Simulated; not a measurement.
# NH₃ (triplet): correlated methods under varied settings at distance H1–H2 along a hydrogen transfer = 0.820 Å

What do other methods, bases and active spaces give for NH₃ (triplet) at this geometry, and how long do they take?

Program: an electronic-structure code, Gaussian basis. Level of theory: the settings change from run to run. These are calculated values, not measurements.

### 1 What is computed

The geometry derives from fragments relaxed apart (PBE0/def2-TZVP) and kept rigid, so it is no stationary point. A hydrogen atom is moved between rigid fragments.

4 atoms, charge 0, spin multiplicity 3.

Atoms are counted from 1 here; the program's logs count them from 0.

Bond lengths: H1–H2 0.820 Å, N3–H4 1.040 Å.

### 2 BCCD(T)/def2-TZVP

The input, in.yaml:

```yaml
crystal:
  periodic: [false, false, false]
  atoms:
    - {symbol: H, position_ang: [-2.101907, 0.059434, 0.000000]}
    - {symbol: H, position_ang: [-1.281907, 0.059434, 0.000000]}
    - {symbol: N, position_ang: [0.209093, 0.059434, 0.000000]}
    - {symbol: H, position_ang: [0.478175, -0.944792, 0.000000]}
basis:
  gaussian: {orbitals: def2-TZVP}
magnetization: {spin_polarized: false, initial_magnetization: 2}
hamiltonian: {xc: {name: B3LYP}}
correlation: {method: bccd_t, electrons: outside_noble_gas, diis_vectors: 1}
scf: {lower_state_search: off}
```

The run is started by

```
$ dft run in.yaml --threads 1 --pin off --events-out ev --progress --plain --max-ram 2393MiB
```

The program printed, cut to the lines that bear on the results:

```text
Functional definition: B3LYP
  name "B3LYP"
  cite "Stephens, Devlin, Chabalowski & Frisch, J. Phys. Chem. 98, 11623 (1994) doi:10.1021/j100096a001"
  cite "Becke, Phys. Rev. A 38, 3098 (1988) doi:10.1103/PhysRevA.38.3098"
  cite "Lee, Yang & Parr, Phys. Rev. B 37, 785 (1988) doi:10.1103/PhysRevB.37.785"
  cite "Vosko, Wilk & Nusair, Can. J. Phys. 58, 1200 (1980) doi:10.1139/p80-159"
[...]
349 factors; integrals over basis functions are off by at most 1.2e-3 eV
[...]
mean field -1534.90860689 eV, -56.4068509048 hartree, gradient 1.2e-6 eV, S^2 2.000000; 0 other end points of the search recorded, 0 dependent functions left out
1 core orbitals not correlated: weight in the atoms' cores, before any rotation towards them, 1.000 or more for the frozen orbitals, at most 0.000 for the correlated occupied ones
reference -1525.44557640 eV, -56.0590909487 hartree; 5, 3 occupied and 43, 45 virtual orbitals, 349 factors
second order -5.06960000 eV of doubles, -0.39338387 eV of singles
cycle   1  -5.81285020 eV  change   -3.5e-1 eV  update   5.0e-2
[...]
cycle  16  -5.99227989 eV  change   -5.4e-6 eV  update   7.9e-6
perturbative correction -0.13985805 eV, -0.0051396884 hartree
Total energy: -1531.57771434 eV, -56.2844428615 hartree
Checks for a lower state left out: stability, starts, cluster_reference, orbital_swaps, neighbouring_geometries, increment
```

It took 2.1 s on 1 thread of Intel Xeon Platinum 8259CL at 2.50GHz, shared host.

From the report: correlation -6.1321 eV; largest double amplitude 0.04.

### 3 MRCISD+Q(4,8)/6-31G

Edit in.yaml of step 2 so:

```diff
@@ -8,6 +8,4 @@
 basis:
-  gaussian: {orbitals: def2-TZVP}
+  gaussian: {orbitals: 6-31G}
 magnetization: {spin_polarized: false, initial_magnetization: 2}
-hamiltonian: {xc: {name: B3LYP}}
-correlation: {method: bccd_t, electrons: outside_noble_gas, diis_vectors: 1}
-scf: {lower_state_search: off}
+correlation: {method: fic_mrcisd_q, electrons: valence, active_space: {window: {electrons: 4, orbitals: 8}}}
```

Launched as before.

The program printed, cut to the lines that bear on the results:

```text
Functional definition: HF
  name "HF"
  cite "Fock, Z. Phys. 61, 126 (1930) doi:10.1007/BF01340294"
  parent pbe
[...]
228 factors; integrals over basis functions are off by at most 1.0e-3 eV
[...]
mean field -1524.65001233 eV, -56.0298545083 hartree, gradient 8.4e-6 eV, S^2 2.000000; 0 other end points of the search recorded, 0 dependent functions left out
reference -1524.65001233 eV, -56.0298545083 hartree; 6, 4 occupied and 9, 11 virtual orbitals, 228 factors
state -1525.85063277 eV, -56.0739764956 hartree
contracted CI cycle   1: correlation 0.00000000 eV, 0.0000000000 hartree, residual 9.94e0 eV
contracted CI cycle   2: correlation -1.53508614 eV, -0.0564133752 hartree, residual 2.31e0 eV
contracted CI cycle   3: correlation -1.64163567 eV, -0.0603289981 hartree, residual 7.24e-1 eV
contracted CI cycle   4: correlation -1.65243435 eV, -0.0607258424 hartree, residual 2.39e-1 eV
contracted CI cycle   5: correlation -1.65375282 eV, -0.0607742953 hartree, residual 1.04e-1 eV
contracted CI cycle   6: correlation -1.65400109 eV, -0.0607834188 hartree, residual 4.08e-2 eV
contracted CI cycle   7: correlation -1.65403289 eV, -0.0607845875 hartree, residual 1.28e-2 eV
contracted CI cycle   8: correlation -1.65403574 eV, -0.0607846921 hartree, residual 3.72e-3 eV
contracted CI cycle   9: correlation -1.65403598 eV, -0.0607847013 hartree, residual 1.18e-3 eV
state -1525.85063277 eV, -56.0739764956 hartree; corrected -1527.56906905 eV, -56.1371278642 hartree
Total energy: -1527.56906905 eV, -56.1371278642 hartree
```

It took 2.9 s on 1 thread of Intel Xeon Platinum 8259CL at 2.50GHz, shared host.

From the report: 384 determinants; active occupations 1.97, 1.00, 1.00, 0.03, 0.00, 0.00, 0.00, 0.00.

### 4 CASCI(2,3)/def2-SVP

Edit in.yaml of step 3 so:

```diff
@@ -8,4 +8,6 @@
 basis:
-  gaussian: {orbitals: 6-31G}
+  gaussian: {orbitals: def2-SVP, fitting: {mean_field: def2-universal-jkfit}}
 magnetization: {spin_polarized: false, initial_magnetization: 2}
-correlation: {method: fic_mrcisd_q, electrons: valence, active_space: {window: {electrons: 4, orbitals: 8}}}
+hamiltonian: {pseudopotentials: {relativity: none}}
+correlation: {active_space: {window: {electrons: 2, orbitals: 3}, fixed_orbitals: true, states: [{multiplicity: 3, weights: [1, 1]}], root: 1}}
+output: {forces: true}
```

Launched as before.

The program printed, cut to the lines that bear on the results:

```text
Functional definition: HF
  name "HF"
  cite "Fock, Z. Phys. 61, 126 (1930) doi:10.1007/BF01340294"
  parent pbe
[...]
131 factors; integrals over basis functions are off by at most 3.0e-1 eV
[...]
mean field -1523.89701956 eV, -56.0021825345 hartree, gradient 1.2e-6 eV, S^2 2.000000; 0 other end points of the search recorded, 0 dependent functions left out
reference -1523.89701956 eV, -56.0021825345 hartree; 6, 4 occupied and 23, 25 virtual orbitals, 131 factors
state -1523.89701956 eV, -56.0021825345 hartree
state -1513.09719628 eV, -55.6052963492 hartree
[...]
Total energy: -1513.09719628 eV, -55.6052963492 hartree
Atom 0 at    -2.101907     0.059434     0.000000 Å, force     1.569200    -0.144528    -0.000000 eV/Å
Atom 1 at    -1.281907     0.059434     0.000000 Å, force    -1.150194    -0.176763     0.000000 eV/Å
Atom 2 at     0.209093     0.059434     0.000000 Å, force    -1.485479     6.522140     0.000000 eV/Å
Atom 3 at     0.478175    -0.944792     0.000000 Å, force     1.066474    -6.200849    -0.000000 eV/Å
Dipole moment:    -0.633134     0.702814    -0.000000 e Å
```

Run time: 0.15 s. Hardware: 1 thread of Intel Xeon Platinum 8259CL at 2.50GHz, shared host.

From the report: 4 determinants; active occupations (of the averaged states) 1.00, 0.50, 0.50.

### 5 NEVPT2(4,6)/6-31G

The input, in.yaml:

```yaml
crystal:
  periodic: [false, false, false]
  atoms:
    - {symbol: H, position_ang: [-2.101907, 0.059434, 0.000000]}
    - {symbol: H, position_ang: [-1.281907, 0.059434, 0.000000]}
    - {symbol: N, position_ang: [0.209093, 0.059434, 0.000000]}
    - {symbol: H, position_ang: [0.478175, -0.944792, 0.000000]}
basis:
  gaussian: {orbitals: 6-31G, fitting: {mean_field: def2-universal-jkfit}}
magnetization: {spin_polarized: false, initial_magnetization: 2}
correlation: {method: sc_nevpt2, electrons: outside_noble_gas, active_space: {window: {electrons: 4, orbitals: 6}}}
```

The command is unchanged.

The program printed, cut to the lines that bear on the results:

```text
Functional definition: HF
  name "HF"
  cite "Fock, Z. Phys. 61, 126 (1930) doi:10.1007/BF01340294"
  parent pbe
[...]
131 factors; integrals over basis functions are off by at most 5.1e-2 eV
[...]
mean field -1524.64973265 eV, -56.0298442303 hartree, gradient 7.1e-7 eV, S^2 2.000000; 0 other end points of the search recorded, 0 dependent functions left out
reference -1524.64973265 eV, -56.0298442303 hartree; 6, 4 occupied and 9, 11 virtual orbitals, 131 factors
state -1525.69839426 eV, -56.0683818336 hartree
state -1525.69839426 eV, -56.0683818336 hartree; corrected -1527.01124987 eV, -56.1166283873 hartree
state -1525.41768348 eV, -56.0580659026 hartree
state -1525.41768348 eV, -56.0580659026 hartree; corrected -1527.15951035 eV, -56.1220768596 hartree
state -1525.41768348 eV, -56.0580659026 hartree; corrected -1527.15951035 eV, -56.1220768596 hartree
the orbitals are reached from a further start. From the first start the search ends at -1525.69839249 eV, -56.0683817686 hartree
WARN: the results are in doubt because another end's mean lies 0.281 eV lower, and its corrected mean 0.148 eV higher
Total energy: -1527.15951035 eV, -56.1220768596 hartree
In doubt: another end's mean lies 0.281 eV lower, and its corrected mean 0.148 eV higher
```

Run time: 0.48 s. Hardware: 1 thread of Intel Xeon Platinum 8259CL at 2.50GHz, shared host.

From the report: 100 determinants; active occupations 1.97, 1.00, 1.00, 0.03, 0.00, 0.00. Mind the lines of doubt at the end of the log.

### 6 NEVPT4(SD)(6,4)/6-31G

The input, in.yaml:

```yaml
crystal:
  periodic: [false, false, false]
  atoms:
    - {symbol: H, position_ang: [-2.101907, 0.059434, 0.000000]}
    - {symbol: H, position_ang: [-1.281907, 0.059434, 0.000000]}
    - {symbol: N, position_ang: [0.209093, 0.059434, 0.000000]}
    - {symbol: H, position_ang: [0.478175, -0.944792, 0.000000]}
basis:
  gaussian: {orbitals: 6-31G}
magnetization: {spin_polarized: false, initial_magnetization: 2}
correlation: {method: fic_nevpt4_sd, electrons: outside_noble_gas, active_space: {window: {electrons: 6, orbitals: 4}, states: [{multiplicity: 3, weights: [0.5, 1, 1]}]}}
```

Same command.

The program printed, cut to the lines that bear on the results:

```text
Functional definition: HF
  name "HF"
  cite "Fock, Z. Phys. 61, 126 (1930) doi:10.1007/BF01340294"
  parent pbe
[...]
336 factors; integrals over basis functions are off by at most 4.7e-8 eV
[...]
mean field -1524.65001395 eV, -56.0298545677 hartree, gradient 8.4e-6 eV, S^2 2.000000; 0 other end points of the search recorded, 0 dependent functions left out
reference -1524.65001395 eV, -56.0298545677 hartree; 6, 4 occupied and 9, 11 virtual orbitals, 336 factors
state -1524.54416315 eV, -56.0259646227 hartree
state -1521.09143269 eV, -55.8990791185 hartree
state -1520.82201669 eV, -55.8891782633 hartree
state -1524.54416315 eV, -56.0259646227 hartree; corrected -1527.39698911 eV, -56.1308040429 hartree
state -1521.09143269 eV, -55.8990791185 hartree; corrected -1523.90249436 eV, -56.0023837295 hartree
state -1520.82201669 eV, -55.8891782633 hartree; corrected -1523.52103217 eV, -55.9883652525 hartree
WARN: 1 active orbitals are nearly empty or full. The corrections depend on them more than the energy does, and are more stable in an active space without them
Total energy: -1524.44880843 eV, -56.0224604014 hartree
```

It took 0.57 s on 1 thread of Intel Xeon Platinum 8259CL at 2.50GHz, shared host.

From the report: 6 determinants; active occupations (of the averaged states) 2.00, 1.40, 1.40, 1.20. The report marks this result as in doubt.

### 7 MRCISD+Q(relaxed)(2,4)/6-31G

The input, in.yaml:

```yaml
crystal:
  periodic: [false, false, false]
  atoms:
    - {symbol: H, position_ang: [-2.101907, 0.059434, 0.000000]}
    - {symbol: H, position_ang: [-1.281907, 0.059434, 0.000000]}
    - {symbol: N, position_ang: [0.209093, 0.059434, 0.000000]}
    - {symbol: H, position_ang: [0.478175, -0.944792, 0.000000]}
basis:
  gaussian: {orbitals: 6-31G, fitting: {mean_field: def2-universal-jkfit}}
magnetization: {spin_polarized: false, initial_magnetization: 2}
correlation: {method: fic_mrcisd_q_relaxed, electrons: valence, active_space: {window: {electrons: 2, orbitals: 4}}}
```

Same command.

The program printed, cut to the lines that bear on the results:

```text
Functional definition: HF
  name "HF"
  cite "Fock, Z. Phys. 61, 126 (1930) doi:10.1007/BF01340294"
  parent pbe
[...]
131 factors; integrals over basis functions are off by at most 5.1e-2 eV
[...]
mean field -1524.64973265 eV, -56.0298442303 hartree, gradient 7.1e-7 eV, S^2 2.000000; 0 other end points of the search recorded, 0 dependent functions left out
reference -1524.64973265 eV, -56.0298442303 hartree; 6, 4 occupied and 9, 11 virtual orbitals, 131 factors
state -1524.76319183 eV, -56.0340137780 hartree
contracted CI cycle   1: correlation 0.00000000 eV, 0.0000000000 hartree, residual 1.30e1 eV
contracted CI cycle   2: correlation -2.49659444 eV, -0.0917481533 hartree, residual 2.80e0 eV
contracted CI cycle   3: correlation -2.65092092 eV, -0.0974195469 hartree, residual 8.44e-1 eV
contracted CI cycle   4: correlation -2.66644888 eV, -0.0979901889 hartree, residual 2.86e-1 eV
contracted CI cycle   5: correlation -2.66848164 eV, -0.0980648917 hartree, residual 1.20e-1 eV
contracted CI cycle   6: correlation -2.66889934 eV, -0.0980802419 hartree, residual 5.41e-2 eV
contracted CI cycle   7: correlation -2.66897583 eV, -0.0980830528 hartree, residual 1.90e-2 eV
contracted CI cycle   8: correlation -2.66898665 eV, -0.0980834503 hartree, residual 8.02e-3 eV
contracted CI cycle   9: correlation -2.66898882 eV, -0.0980835301 hartree, residual 3.70e-3 eV
contracted CI cycle  10: correlation -2.66898913 eV, -0.0980835413 hartree, residual 1.08e-3 eV
state -1524.76319183 eV, -56.0340137780 hartree; corrected -1527.57994327 eV, -56.1375274842 hartree
Total energy: -1527.57994327 eV, -56.1375274842 hartree
```

It took 0.57 s on 1 thread of Intel Xeon Platinum 8259CL at 2.50GHz, shared host.

From the report: 8 determinants; active occupations 1.00, 1.00, 0.00, 0.00.

### 8 CCSDT/6-31G

The input, in.yaml:

```yaml
crystal:
  periodic: [false, false, false]
  atoms:
    - {symbol: H, position_ang: [-2.101907, 0.059434, 0.000000]}
    - {symbol: H, position_ang: [-1.281907, 0.059434, 0.000000]}
    - {symbol: N, position_ang: [0.209093, 0.059434, 0.000000]}
    - {symbol: H, position_ang: [0.478175, -0.944792, 0.000000]}
basis:
  gaussian: {orbitals: 6-31G}
magnetization: {spin_polarized: true, initial_magnetization: 2}
hamiltonian: {xc: {name: PBE}}
correlation: {method: ccsdt, electrons: outside_noble_gas}
scf: {lower_state_search: light}
```

The command is unchanged.

The program printed, cut to the lines that bear on the results:

```text
Functional definition: PBE
  name "PBE"
  cite "Perdew, Burke & Ernzerhof, Phys. Rev. Lett. 77, 3865 (1996) doi:10.1103/PhysRevLett.77.3865"
  parent pbe
[...]
336 factors; integrals over basis functions are off by at most 4.7e-8 eV
[...]
mean field -1531.66591421 eV, -56.2876841467 hartree, gradient 4.4e-6 eV, S^2 2.005555; 0 other end points of the search recorded, 0 dependent functions left out
1 core orbitals not correlated: weight in the atoms' cores, before any rotation towards them, 1.000 or more for the frozen orbitals, at most 0.000 for the correlated occupied ones
reference -1524.43853566 eV, -56.0220828838 hartree; 5, 3 occupied and 9, 11 virtual orbitals, 336 factors
second order -2.38388399 eV of doubles, -0.23255860 eV of singles
cycle   1  -2.88484507 eV  change   -2.7e-1 eV  update   4.5e-2
[...]
cycle  15  -3.10423514 eV  change   -4.3e-8 eV  update   5.1e-7
Total energy: -1527.54277080 eV, -56.1361614212 hartree
```

It took 1.8 s on 1 thread of Intel Xeon Platinum 8259CL at 2.50GHz, shared host.

From the report: ⟨S²⟩ of the determinant 2.006 (pure triplet: 2.00); correlation -3.1042 eV; T1 0.026; largest double amplitude 0.05. The orbitals are Kohn-Sham ones, so correlation energy and T1 don't compare with those on Hartree-Fock orbitals.

### 9 The runs in one table


```csv
level,correlated,functions,energy (eV),from FCI (meV),time
BCCD(T)/def2-TZVP (on B3LYP orbitals),outside noble gas,49,-1531.5777,,2.1 s
"MRCISD+Q(4,8)/6-31G",valence,15,-1527.5691,,2.9 s
"CASCI(2,3)/def2-SVP (excited root 1 of an average)",,29,-1513.0972,,0.15 s
"NEVPT2(4,6)/6-31G †",outside noble gas,15,-1527.1595,403.7,0.48 s
"NEVPT4(SD)(6,4)/6-31G (mean of several states) †",outside noble gas,15,-1524.4488,,0.57 s
"MRCISD+Q(relaxed)(2,4)/6-31G",valence,15,-1527.5799,,0.57 s
CCSDT/6-31G (on PBE orbitals),outside noble gas,15,-1527.5428,20.4,1.8 s
```

### 10 Results

```
quantity                                                       value
    runs                                                           7
quickest  CASCI(2,3)/def2-SVP (excited root 1 of an average), 0.15 s
 slowest                                  MRCISD+Q(4,8)/6-31G, 2.9 s
```

What this shows: Total energies in different bases, with other cores or another treatment of relativity can't be set against each other. MRCISD+Q(4,8)/6-31G took 19 times as long as CASCI(2,3)/def2-SVP (excited root 1 of an average); the jobs differ in more than the method. Among the correlated runs with a miss given, it spans +20 to +404 meV. Cores frozen from Kohn-Sham orbitals shift the total energy.
